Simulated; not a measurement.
According to the unnamed program at the LDA level (PAW), Ir in the fcc (Cu type) structure (Fm-3m) relaxes to a = 3.811 Å. Ir has 12 nearest neighbours from 2.69 Å (cuboctahedral).

Electronic character: metallic (no gap).

The bulk modulus is 405 GPa. The relaxed-ion elastic constants in GPa are C11 = 672, C12 = 272, C44 = 293. The elastic constants imply a Debye temperature near 454 K.

Measured, for comparison: a (Å) 3.831 [static lattice; 0 K; as given in Daniel Mejia-Rodriguez, S. B. Trickey, Physical review. B. (2018), arXiv:1807.09216] against 3.811; B₀ (GPa) 365 [static lattice; 0 K; as given in H. Levämäki, M. P. J. Punkkinen, K. Kokko et al., Physical Review B (2014), arXiv:1402.3671] against 405; C11 (GPa) 590 [temperature not stated; as given in Michael J. Mehl, Dimitrios A. Papaconstantopoulos, Physical review. B, Condensed matter (1996), arXiv:mtrl-th/9602003] against 672. The calculation is for a static lattice.

The cell was relaxed with LDA under the symmetry of its start. The run is not spin-polarised. As this level gives no gap, shear constants depend on the k-mesh and smearing (Fermi–Dirac, 0.1 eV here). Spin–orbit coupling is left out wherever it is not named.

Potentials: the later of the program's two PAW sets.
